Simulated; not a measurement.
# LiNH (quartet): PBE, r2SCAN, PBE0, B3LYP, r2SCANh over a scan of the angle Li2–N1–H3, 6-31G, part 2 of 3

Gaussian basis; 6-31G, all electrons in the functionals.

**16. PBE0, 73.3°**

Input file in.yaml:

```yaml
crystal:
  periodic: [false, false, false]
  atoms:
    - {symbol: N, position_ang: [-0.573279, 0.000000, 0.369789]}
    - {symbol: Li, position_ang: [1.119487, 0.000000, -0.889663]}
    - {symbol: H, position_ang: [0.257339, 0.000000, 0.987786]}
basis:
  gaussian: {orbitals: 6-31G}
magnetization: {spin_polarized: true, initial_magnetization: 3}
hamiltonian: {xc: {name: PBE0}}
output: {forces: true, orbitals: {seedname: orbitals}}
```

Run with:

```bash
> dft run in.yaml --threads 1 --pin off --events-out ev --progress --plain --max-ram 2393MiB
```

Output:

```text
Functional definition: PBE0
  name "PBE0"
  cite "Adamo & Barone, J. Chem. Phys. 110, 6158 (1999) doi:10.1063/1.478522"
  cite "Perdew, Burke & Ernzerhof, Phys. Rev. Lett. 77, 3865 (1996) doi:10.1103/PhysRevLett.77.3865"
  parent pbe
  parameter a = 0.25
  parameter kappa = 0.804
  parameter beta = 0.06672455060314922
  exchange = (1 - a)*pbe_x(kappa = kappa, mu = beta*pi^2/3) + a*exact_x
  correlation = pbe_c(beta = beta)
290 factors; integrals over basis functions are off by at most 2.5e-4 eV
mean field evaluation 1: about -1702.7662 eV, gradient 9.8e0 eV
mean field evaluation 2: about -1702.9203 eV, gradient 9.2e0 eV
mean field evaluation 4: about -1703.3457 eV, gradient 3.7e-1 eV
mean field evaluation 8: about -1703.3475 eV, gradient 2.3e-2 eV
mean field -1703.34756576 eV, -62.5968684714 hartree, gradient 7.8e-5 eV, S^2 3.753981; 0 other end points of the search recorded, 0 dependent functions left out
the calculation of the forces begins
reference -1703.34759958 eV, -62.5968697140 hartree; 7, 4 occupied and 13, 16 virtual orbitals, 290 factors
Total energy: -1703.34759958 eV, -62.5968697140 hartree
Atom 0 at    -0.573279     0.000000     0.369789 Å, force    -1.002842    -0.000000    -0.617840 eV/Å
Atom 1 at     1.119487     0.000000    -0.889663 Å, force     0.331144    -0.000000    -0.597534 eV/Å
Atom 2 at     0.257339     0.000000     0.987786 Å, force     0.671698     0.000000     1.215374 eV/Å
Dipole moment:    -0.331412    -0.000000     0.196291 e Å
```

Run time: 0.3 s. Hardware: 1 thread of AMD EPYC 9B45, shared host.

From the report: ⟨S²⟩ of the determinant 3.754 (pure quartet: 3.75).

**17. PBE0, 90.8°**

Input file in.yaml:

```yaml
crystal:
  periodic: [false, false, false]
  atoms:
    - {symbol: N, position_ang: [-0.501721, 0.000000, 0.441093]}
    - {symbol: Li, position_ang: [0.979751, 0.000000, -1.061211]}
    - {symbol: H, position_ang: [0.225218, 0.000000, 1.178253]}
basis:
  gaussian: {orbitals: 6-31G}
magnetization: {spin_polarized: true, initial_magnetization: 3}
hamiltonian: {xc: {name: PBE0}}
output: {orbitals: {seedname: orbitals}}
```

Launched as before.

Output, shortened:

```text
Functional definition: PBE0
  name "PBE0"
  cite "Adamo & Barone, J. Chem. Phys. 110, 6158 (1999) doi:10.1063/1.478522"
  cite "Perdew, Burke & Ernzerhof, Phys. Rev. Lett. 77, 3865 (1996) doi:10.1103/PhysRevLett.77.3865"
  parent pbe
[...]
290 factors; integrals over basis functions are off by at most 2.7e-4 eV
[...]
mean field -1703.51423441 eV, -62.6029934311 hartree, gradient 5.6e-5 eV, S^2 3.754175; 0 other end points of the search recorded, 0 dependent functions left out
reference -1703.51426880 eV, -62.6029946951 hartree; 7, 4 occupied and 13, 16 virtual orbitals, 290 factors
Total energy: -1703.51426880 eV, -62.6029946951 hartree
```

Run time: 0.24 s. Hardware: 1 thread of AMD EPYC 9B45, shared host.

From the report: ⟨S²⟩ of the determinant 3.754 (pure quartet: 3.75).

**18. PBE0, 101.9°**

Input file in.yaml:

```yaml
crystal:
  periodic: [false, false, false]
  atoms:
    - {symbol: N, position_ang: [-0.450163, 0.000000, 0.481094]}
    - {symbol: Li, position_ang: [0.879070, 0.000000, -1.157447]}
    - {symbol: H, position_ang: [0.202074, 0.000000, 1.285104]}
basis:
  gaussian: {orbitals: 6-31G}
magnetization: {spin_polarized: true, initial_magnetization: 3}
hamiltonian: {xc: {name: PBE0}}
output: {forces: true, orbitals: {seedname: orbitals}}
```

Launched as before.

Output:

```text
Functional definition: PBE0
  name "PBE0"
  cite "Adamo & Barone, J. Chem. Phys. 110, 6158 (1999) doi:10.1063/1.478522"
  cite "Perdew, Burke & Ernzerhof, Phys. Rev. Lett. 77, 3865 (1996) doi:10.1103/PhysRevLett.77.3865"
  parent pbe
  parameter a = 0.25
  parameter kappa = 0.804
  parameter beta = 0.06672455060314922
  exchange = (1 - a)*pbe_x(kappa = kappa, mu = beta*pi^2/3) + a*exact_x
  correlation = pbe_c(beta = beta)
290 factors; integrals over basis functions are off by at most 2.8e-4 eV
mean field evaluation 1: about -1703.0927 eV, gradient 9.6e0 eV
mean field evaluation 2: about -1703.2454 eV, gradient 8.6e0 eV
mean field evaluation 4: about -1703.6101 eV, gradient 3.6e-1 eV
mean field evaluation 8: about -1703.6127 eV, gradient 1.5e-2 eV
mean field -1703.61271423 eV, -62.6066124977 hartree, gradient 7.6e-5 eV, S^2 3.754315; 0 other end points of the search recorded, 0 dependent functions left out
the calculation of the forces begins
reference -1703.61274837 eV, -62.6066137525 hartree; 7, 4 occupied and 13, 16 virtual orbitals, 290 factors
Total energy: -1703.61274837 eV, -62.6066137525 hartree
Atom 0 at    -0.450163     0.000000     0.481094 Å, force    -0.104414    -0.000000    -0.478887 eV/Å
Atom 1 at     0.879070     0.000000    -1.157447 Å, force     0.015025     0.000000    -0.391634 eV/Å
Atom 2 at     0.202074     0.000000     1.285104 Å, force     0.089389     0.000000     0.870521 eV/Å
Dipole moment:    -0.401851     0.000000     0.539109 e Å
```

Run time: 0.3 s. Hardware: 1 thread of AMD EPYC 9B45, shared host.

From the report: ⟨S²⟩ of the determinant 3.754 (pure quartet: 3.75).

**19. PBE0, 120.2°**

Input file in.yaml:

```yaml
crystal:
  periodic: [false, false, false]
  atoms:
    - {symbol: N, position_ang: [-0.356193, 0.000000, 0.537034]}
    - {symbol: Li, position_ang: [0.695566, 0.000000, -1.292032]}
    - {symbol: H, position_ang: [0.159891, 0.000000, 1.434532]}
basis:
  gaussian: {orbitals: 6-31G}
magnetization: {spin_polarized: true, initial_magnetization: 3}
hamiltonian: {xc: {name: PBE0}}
output: {forces: true, orbitals: {seedname: orbitals}}
```

Same command.

Output:

```text
Functional definition: PBE0
  name "PBE0"
  cite "Adamo & Barone, J. Chem. Phys. 110, 6158 (1999) doi:10.1063/1.478522"
  cite "Perdew, Burke & Ernzerhof, Phys. Rev. Lett. 77, 3865 (1996) doi:10.1103/PhysRevLett.77.3865"
  parent pbe
  parameter a = 0.25
  parameter kappa = 0.804
  parameter beta = 0.06672455060314922
  exchange = (1 - a)*pbe_x(kappa = kappa, mu = beta*pi^2/3) + a*exact_x
  correlation = pbe_c(beta = beta)
290 factors; integrals over basis functions are off by at most 3.0e-4 eV
mean field evaluation 1: about -1703.2640 eV, gradient 9.6e0 eV
mean field evaluation 2: about -1703.4163 eV, gradient 8.3e0 eV
mean field evaluation 4: about -1703.7590 eV, gradient 3.6e-1 eV
mean field evaluation 8: about -1703.7607 eV, gradient 1.7e-2 eV
mean field -1703.76070442 eV, -62.6120510368 hartree, gradient 7.6e-5 eV, S^2 3.754535; 0 other end points of the search recorded, 0 dependent functions left out
the calculation of the forces begins
reference -1703.76073770 eV, -62.6120522602 hartree; 7, 4 occupied and 13, 16 virtual orbitals, 290 factors
Total energy: -1703.76073770 eV, -62.6120522602 hartree
Atom 0 at    -0.356193     0.000000     0.537034 Å, force     0.172504     0.000000    -0.410345 eV/Å
Atom 1 at     0.695566     0.000000    -1.292032 Å, force    -0.084343    -0.000000    -0.254974 eV/Å
Atom 2 at     0.159891     0.000000     1.434532 Å, force    -0.088161     0.000000     0.665319 eV/Å
Dipole moment:    -0.361798     0.000000     0.753466 e Å
```

Wall time 0.3 s (1 thread of AMD EPYC 9B45, shared host).

From the report: ⟨S²⟩ of the determinant 3.755 (pure quartet: 3.75).

**20. PBE0, 140.7°**

Input file in.yaml:

```yaml
crystal:
  periodic: [false, false, false]
  atoms:
    - {symbol: N, position_ang: [-0.240283, 0.000000, 0.583413]}
    - {symbol: Li, position_ang: [0.469220, 0.000000, -1.403615]}
    - {symbol: H, position_ang: [0.107861, 0.000000, 1.558422]}
basis:
  gaussian: {orbitals: 6-31G}
magnetization: {spin_polarized: true, initial_magnetization: 3}
hamiltonian: {xc: {name: PBE0}}
output: {orbitals: {seedname: orbitals}}
```

Same command.

Output, shortened:

```text
Functional definition: PBE0
  name "PBE0"
  cite "Adamo & Barone, J. Chem. Phys. 110, 6158 (1999) doi:10.1063/1.478522"
  cite "Perdew, Burke & Ernzerhof, Phys. Rev. Lett. 77, 3865 (1996) doi:10.1103/PhysRevLett.77.3865"
  parent pbe
[...]
290 factors; integrals over basis functions are off by at most 3.2e-4 eV
[...]
mean field -1703.88969409 eV, -62.6167913200 hartree, gradient 5.9e-5 eV, S^2 3.754732; 0 other end points of the search recorded, 0 dependent functions left out
reference -1703.88972639 eV, -62.6167925068 hartree; 7, 4 occupied and 13, 16 virtual orbitals, 290 factors
Total energy: -1703.88972639 eV, -62.6167925068 hartree
```

Run time: 0.24 s. Hardware: 1 thread of AMD EPYC 9B45, shared host.

From the report: ⟨S²⟩ of the determinant 3.755 (pure quartet: 3.75).

**21. PBE0, 158.7°**

Input file in.yaml:

```yaml
crystal:
  periodic: [false, false, false]
  atoms:
    - {symbol: N, position_ang: [-0.193754, 0.000000, 0.352030]}
    - {symbol: Li, position_ang: [0.196175, 0.000000, -1.721526]}
    - {symbol: H, position_ang: [-0.002421, 0.000000, 1.369496]}
basis:
  gaussian: {orbitals: 6-31G}
magnetization: {spin_polarized: true, initial_magnetization: 3}
hamiltonian: {xc: {name: PBE0}}
output: {orbitals: {seedname: orbitals}}
```

Same command.

Output, shortened:

```text
Functional definition: PBE0
  name "PBE0"
  cite "Adamo & Barone, J. Chem. Phys. 110, 6158 (1999) doi:10.1063/1.478522"
  cite "Perdew, Burke & Ernzerhof, Phys. Rev. Lett. 77, 3865 (1996) doi:10.1103/PhysRevLett.77.3865"
  parent pbe
[...]
290 factors; integrals over basis functions are off by at most 3.3e-4 eV
[...]
mean field -1703.96111952 eV, -62.6194161562 hartree, gradient 4.6e-5 eV, S^2 3.754846; 0 other end points of the search recorded, 0 dependent functions left out
reference -1703.96115115 eV, -62.6194173185 hartree; 7, 4 occupied and 13, 16 virtual orbitals, 290 factors
Total energy: -1703.96115115 eV, -62.6194173185 hartree
```

Run time: 0.24 s. Hardware: 1 thread of AMD EPYC 9B45, shared host.

From the report: ⟨S²⟩ of the determinant 3.755 (pure quartet: 3.75).

**22. PBE0, 180.0°**

Input file in.yaml:

```yaml
crystal:
  periodic: [false, false, false]
  atoms:
    - {symbol: N, position_ang: [0.000000, 0.000000, 0.358200]}
    - {symbol: Li, position_ang: [0.000000, 0.000000, -1.751700]}
    - {symbol: H, position_ang: [0.000000, 0.000000, 1.393500]}
basis:
  gaussian: {orbitals: 6-31G}
magnetization: {spin_polarized: true, initial_magnetization: 3}
hamiltonian: {xc: {name: PBE0}}
output: {orbitals: {seedname: orbitals}}
```

The command is unchanged.

Output, shortened:

```text
Functional definition: PBE0
  name "PBE0"
  cite "Adamo & Barone, J. Chem. Phys. 110, 6158 (1999) doi:10.1063/1.478522"
  cite "Perdew, Burke & Ernzerhof, Phys. Rev. Lett. 77, 3865 (1996) doi:10.1103/PhysRevLett.77.3865"
  parent pbe
[...]
290 factors; integrals over basis functions are off by at most 3.2e-4 eV
[...]
mean field -1703.99103981 eV, -62.6205157064 hartree, gradient 4.6e-5 eV, S^2 3.754895; 0 other end points of the search recorded, 0 dependent functions left out
reference -1703.99107096 eV, -62.6205168511 hartree; 7, 4 occupied and 13, 16 virtual orbitals, 290 factors
Total energy: -1703.99107096 eV, -62.6205168511 hartree
```

It took 0.24 s on 1 thread of AMD EPYC 9B45, shared host.

From the report: ⟨S²⟩ of the determinant 3.755 (pure quartet: 3.75).

Orbitals, density, ELF and potential are computed afterwards from the orbital file.

Frontier orbitals at PBE0/6-31G (alpha spin), with the share of their density that lies nearest to each atom:

```tsv
orbital	energy (eV)	lies on
HOMO-1	-11.36	N1 88 %; H3 11 %
HOMO	-2.88	Li2 91 %; N1 7 %
LUMO	-0.15	Li2 83 %; N1 16 %
```

ELF in a plane through or near 3 of the atoms.

Values, 10 rows by 14 columns:
```
0.01 0.08 0.37 0.55 0.52 0.21 0.03 0.00 0.00 0.00 0.00 0.00 0.00 0.00
0.10 0.57 0.91 0.95 0.91 0.20 0.01 0.01 0.00 0.00 0.00 0.00 0.00 0.00
0.37 0.89 0.99 0.98 0.86 0.08 0.05 0.15 0.08 0.03 0.01 0.00 0.00 0.00
0.76 0.98 0.99 0.47 0.04 0.03 0.46 0.69 0.42 0.34 0.20 0.02 0.00 0.00
0.89 0.99 0.86 0.05 0.99 0.03 0.84 0.64 0.78 0.98 0.88 0.11 0.00 0.00
0.91 0.99 0.79 0.11 1.00 0.07 0.88 0.25 0.69 1.00 0.95 0.15 0.00 0.00
0.85 0.99 0.95 0.12 0.18 0.02 0.71 0.81 0.66 0.79 0.58 0.06 0.00 0.00
0.60 0.96 0.99 0.90 0.45 0.05 0.19 0.43 0.21 0.10 0.05 0.00 0.00 0.00
0.26 0.81 0.97 0.98 0.92 0.10 0.03 0.07 0.04 0.01 0.00 0.00 0.00 0.00
0.03 0.26 0.73 0.85 0.81 0.29 0.02 0.00 0.00 0.00 0.00 0.00 0.00 0.00
```
The map spans 8.7 Å across and 5.2 Å up, centred on the molecule. Atoms in the plane (x, y in Å): N1 (0.4, 0.0), Li2 (-1.8, 0.0), H3 (1.4, 0.0).

log10 of the density (e/Å³) in the same plane.

Values, 10 rows by 14 columns:
```
-3.1 -2.8 -2.5 -2.4 -2.4 -2.6 -2.8 -3.1 -3.4 -3.7 -4.0 -4.0 -4.0 -4.0
-2.7 -2.4 -2.1 -2.0 -2.0 -2.2 -2.3 -2.4 -2.6 -2.9 -3.5 -4.0 -4.0 -4.0
-2.5 -2.1 -1.8 -1.8 -1.8 -1.9 -1.8 -1.6 -1.8 -2.2 -2.8 -3.5 -4.0 -4.0
-2.3 -1.9 -1.6 -1.5 -1.5 -1.6 -1.1 -0.6 -0.8 -1.2 -2.0 -2.9 -3.8 -4.0
-2.2 -1.8 -1.5 -1.1  0.3 -1.0 -0.4  0.5  0.2 -0.1 -1.2 -2.4 -3.5 -4.0
-2.1 -1.7 -1.4 -0.8  1.1 -0.7 -0.2  1.1  0.4  0.2 -1.1 -2.3 -3.4 -4.0
-2.2 -1.8 -1.5 -1.4 -0.8 -1.3 -0.7  0.0 -0.2 -0.7 -1.6 -2.6 -3.6 -4.0
-2.4 -2.0 -1.7 -1.6 -1.7 -1.8 -1.4 -1.1 -1.3 -1.7 -2.4 -3.2 -4.0 -4.0
-2.6 -2.2 -1.9 -1.8 -1.9 -2.0 -2.0 -1.9 -2.0 -2.4 -3.1 -3.7 -4.0 -4.0
-2.9 -2.6 -2.3 -2.2 -2.2 -2.4 -2.6 -2.8 -3.0 -3.4 -3.9 -4.0 -4.0 -4.0
```
The map spans 8.7 Å across and 5.2 Å up, centred on the molecule. Atoms in the plane (x, y in Å): N1 (0.4, 0.0), Li2 (-1.8, 0.0), H3 (1.4, 0.0).

On the surface of density 0.002 e/bohr³ the electrostatic potential runs from -1.02 V near Li2 to 2.64 V near H3.

The spin density lies nearest to N1 63 %; Li2 29 %; H3 8 %.

**23. B3LYP, 73.3°**

Input file in.yaml:

```yaml
crystal:
  periodic: [false, false, false]
  atoms:
    - {symbol: N, position_ang: [-0.573279, 0.000000, 0.369789]}
    - {symbol: Li, position_ang: [1.119487, 0.000000, -0.889663]}
    - {symbol: H, position_ang: [0.257339, 0.000000, 0.987786]}
basis:
  gaussian: {orbitals: 6-31G}
magnetization: {spin_polarized: true, initial_magnetization: 3}
hamiltonian: {xc: {name: B3LYP}}
```

Launched as before.

Output, shortened:

```text
Functional definition: B3LYP
  name "B3LYP"
  cite "Stephens, Devlin, Chabalowski & Frisch, J. Phys. Chem. 98, 11623 (1994) doi:10.1021/j100096a001"
  cite "Becke, Phys. Rev. A 38, 3098 (1988) doi:10.1103/PhysRevA.38.3098"
  cite "Lee, Yang & Parr, Phys. Rev. B 37, 785 (1988) doi:10.1103/PhysRevB.37.785"
  cite "Vosko, Wilk & Nusair, Can. J. Phys. 58, 1200 (1980) doi:10.1139/p80-159"
[...]
290 factors; integrals over basis functions are off by at most 2.5e-4 eV
[...]
mean field -1705.80821948 eV, -62.6872958276 hartree, gradient 5.1e-5 eV, S^2 3.754087; 0 other end points of the search recorded, 0 dependent functions left out
reference -1705.80842057 eV, -62.6873032176 hartree; 7, 4 occupied and 13, 16 virtual orbitals, 290 factors
Total energy: -1705.80842057 eV, -62.6873032176 hartree
```

Wall time 0.27 s (1 thread of AMD EPYC 9B45, shared host).

From the report: ⟨S²⟩ of the determinant 3.754 (pure quartet: 3.75).

**24. B3LYP, 90.8°**

Input file in.yaml:

```yaml
crystal:
  periodic: [false, false, false]
  atoms:
    - {symbol: N, position_ang: [-0.501721, 0.000000, 0.441093]}
    - {symbol: Li, position_ang: [0.979751, 0.000000, -1.061211]}
    - {symbol: H, position_ang: [0.225218, 0.000000, 1.178253]}
basis:
  gaussian: {orbitals: 6-31G}
magnetization: {spin_polarized: true, initial_magnetization: 3}
hamiltonian: {xc: {name: B3LYP}}
```

Same command.

Output, shortened:

```text
Functional definition: B3LYP
  name "B3LYP"
  cite "Stephens, Devlin, Chabalowski & Frisch, J. Phys. Chem. 98, 11623 (1994) doi:10.1021/j100096a001"
  cite "Becke, Phys. Rev. A 38, 3098 (1988) doi:10.1103/PhysRevA.38.3098"
  cite "Lee, Yang & Parr, Phys. Rev. B 37, 785 (1988) doi:10.1103/PhysRevB.37.785"
  cite "Vosko, Wilk & Nusair, Can. J. Phys. 58, 1200 (1980) doi:10.1139/p80-159"
[...]
290 factors; integrals over basis functions are off by at most 2.7e-4 eV
[...]
mean field -1705.96973515 eV, -62.6932314188 hartree, gradient 4.1e-5 eV, S^2 3.754260; 0 other end points of the search recorded, 0 dependent functions left out
reference -1705.96993901 eV, -62.6932389105 hartree; 7, 4 occupied and 13, 16 virtual orbitals, 290 factors
Total energy: -1705.96993901 eV, -62.6932389105 hartree
```

Run time: 0.27 s. Hardware: 1 thread of AMD EPYC 9B45, shared host.

From the report: ⟨S²⟩ of the determinant 3.754 (pure quartet: 3.75).

**25. B3LYP, 101.9°**

Input file in.yaml:

```yaml
crystal:
  periodic: [false, false, false]
  atoms:
    - {symbol: N, position_ang: [-0.450163, 0.000000, 0.481094]}
    - {symbol: Li, position_ang: [0.879070, 0.000000, -1.157447]}
    - {symbol: H, position_ang: [0.202074, 0.000000, 1.285104]}
basis:
  gaussian: {orbitals: 6-31G}
magnetization: {spin_polarized: true, initial_magnetization: 3}
hamiltonian: {xc: {name: B3LYP}}
```

Same command.

Output, shortened:

```text
Functional definition: B3LYP
  name "B3LYP"
  cite "Stephens, Devlin, Chabalowski & Frisch, J. Phys. Chem. 98, 11623 (1994) doi:10.1021/j100096a001"
  cite "Becke, Phys. Rev. A 38, 3098 (1988) doi:10.1103/PhysRevA.38.3098"
  cite "Lee, Yang & Parr, Phys. Rev. B 37, 785 (1988) doi:10.1103/PhysRevB.37.785"
  cite "Vosko, Wilk & Nusair, Can. J. Phys. 58, 1200 (1980) doi:10.1139/p80-159"
[...]
290 factors; integrals over basis functions are off by at most 2.8e-4 eV
[...]
mean field -1706.06616573 eV, -62.6967751774 hartree, gradient 2.0e-5 eV, S^2 3.754367; 0 other end points of the search recorded, 0 dependent functions left out
reference -1706.06636969 eV, -62.6967826728 hartree; 7, 4 occupied and 13, 16 virtual orbitals, 290 factors
Total energy: -1706.06636969 eV, -62.6967826728 hartree
```

It took 0.24 s on 1 thread of AMD EPYC 9B45, shared host.

From the report: ⟨S²⟩ of the determinant 3.754 (pure quartet: 3.75).

**26. B3LYP, 120.2°**

Input file in.yaml:

```yaml
crystal:
  periodic: [false, false, false]
  atoms:
    - {symbol: N, position_ang: [-0.356193, 0.000000, 0.537034]}
    - {symbol: Li, position_ang: [0.695566, 0.000000, -1.292032]}
    - {symbol: H, position_ang: [0.159891, 0.000000, 1.434532]}
basis:
  gaussian: {orbitals: 6-31G}
magnetization: {spin_polarized: true, initial_magnetization: 3}
hamiltonian: {xc: {name: B3LYP}}
```

Launched as before.

Output, shortened:

```text
Functional definition: B3LYP
  name "B3LYP"
  cite "Stephens, Devlin, Chabalowski & Frisch, J. Phys. Chem. 98, 11623 (1994) doi:10.1021/j100096a001"
  cite "Becke, Phys. Rev. A 38, 3098 (1988) doi:10.1103/PhysRevA.38.3098"
  cite "Lee, Yang & Parr, Phys. Rev. B 37, 785 (1988) doi:10.1103/PhysRevB.37.785"
  cite "Vosko, Wilk & Nusair, Can. J. Phys. 58, 1200 (1980) doi:10.1139/p80-159"
[...]
290 factors; integrals over basis functions are off by at most 3.0e-4 eV
[...]
mean field -1706.21193081 eV, -62.7021319454 hartree, gradient 2.9e-5 eV, S^2 3.754519; 0 other end points of the search recorded, 0 dependent functions left out
reference -1706.21213418 eV, -62.7021394190 hartree; 7, 4 occupied and 13, 16 virtual orbitals, 290 factors
Total energy: -1706.21213418 eV, -62.7021394190 hartree
```

It took 0.27 s on 1 thread of AMD EPYC 9B45, shared host.

From the report: ⟨S²⟩ of the determinant 3.755 (pure quartet: 3.75).

**27. B3LYP, 140.7°**

Input file in.yaml:

```yaml
crystal:
  periodic: [false, false, false]
  atoms:
    - {symbol: N, position_ang: [-0.240283, 0.000000, 0.583413]}
    - {symbol: Li, position_ang: [0.469220, 0.000000, -1.403615]}
    - {symbol: H, position_ang: [0.107861, 0.000000, 1.558422]}
basis:
  gaussian: {orbitals: 6-31G}
magnetization: {spin_polarized: true, initial_magnetization: 3}
hamiltonian: {xc: {name: B3LYP}}
```

The command is unchanged.

Output, shortened:

```text
Functional definition: B3LYP
  name "B3LYP"
  cite "Stephens, Devlin, Chabalowski & Frisch, J. Phys. Chem. 98, 11623 (1994) doi:10.1021/j100096a001"
  cite "Becke, Phys. Rev. A 38, 3098 (1988) doi:10.1103/PhysRevA.38.3098"
  cite "Lee, Yang & Parr, Phys. Rev. B 37, 785 (1988) doi:10.1103/PhysRevB.37.785"
  cite "Vosko, Wilk & Nusair, Can. J. Phys. 58, 1200 (1980) doi:10.1139/p80-159"
[...]
290 factors; integrals over basis functions are off by at most 3.2e-4 eV
[...]
mean field -1706.33968090 eV, -62.7068266746 hartree, gradient 2.1e-5 eV, S^2 3.754658; 0 other end points of the search recorded, 0 dependent functions left out
reference -1706.33988279 eV, -62.7068340938 hartree; 7, 4 occupied and 13, 16 virtual orbitals, 290 factors
Total energy: -1706.33988279 eV, -62.7068340938 hartree
```

Wall time 0.24 s (1 thread of AMD EPYC 9B45, shared host).

From the report: ⟨S²⟩ of the determinant 3.755 (pure quartet: 3.75).

**28. B3LYP, 158.7°**

Input file in.yaml:

```yaml
crystal:
  periodic: [false, false, false]
  atoms:
    - {symbol: N, position_ang: [-0.193754, 0.000000, 0.352030]}
    - {symbol: Li, position_ang: [0.196175, 0.000000, -1.721526]}
    - {symbol: H, position_ang: [-0.002421, 0.000000, 1.369496]}
basis:
  gaussian: {orbitals: 6-31G}
magnetization: {spin_polarized: true, initial_magnetization: 3}
hamiltonian: {xc: {name: B3LYP}}
```

Launched as before.

Output, shortened:

```text
Functional definition: B3LYP
  name "B3LYP"
  cite "Stephens, Devlin, Chabalowski & Frisch, J. Phys. Chem. 98, 11623 (1994) doi:10.1021/j100096a001"
  cite "Becke, Phys. Rev. A 38, 3098 (1988) doi:10.1103/PhysRevA.38.3098"
  cite "Lee, Yang & Parr, Phys. Rev. B 37, 785 (1988) doi:10.1103/PhysRevB.37.785"
  cite "Vosko, Wilk & Nusair, Can. J. Phys. 58, 1200 (1980) doi:10.1139/p80-159"
[...]
290 factors; integrals over basis functions are off by at most 3.3e-4 eV
[...]
mean field -1706.41066131 eV, -62.7094351565 hartree, gradient 7.5e-5 eV, S^2 3.754745; 0 other end points of the search recorded, 0 dependent functions left out
reference -1706.41086227 eV, -62.7094425418 hartree; 7, 4 occupied and 13, 16 virtual orbitals, 290 factors
Total energy: -1706.41086227 eV, -62.7094425418 hartree
```

Run time: 0.24 s. Hardware: 1 thread of AMD EPYC 9B45, shared host.

From the report: ⟨S²⟩ of the determinant 3.755 (pure quartet: 3.75).

(Continued in part 3 of 3.)
